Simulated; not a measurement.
### Question
Ca (fcc (Cu type), space group No. 225) is relaxed with DFT-r²SCAN+D4 with PAW potentials. What lattice parameters of the conventional cell result?

### Answer
a = 5.546 Å.

Measured, for comparison: a (Å) 5.553 [static lattice; 0 K; as given in Gábor I. Csonka, John P. Perdew, Adrienn Ruzsinszky et al., Physical Review B (2009), arXiv:0903.4037] against 5.546. The calculation is for a static lattice.

Space group Fm-3m (fcc (Cu type)). The cell was relaxed with r²SCAN+D4 under the symmetry of its start. The pairwise dispersion correction was not fitted to metals.

Potentials: the earlier of the program's two PAW sets. The files were generated under PBE; for other functionals the program regenerates the frozen cores, and for LDA and PBEsol the local potential too.
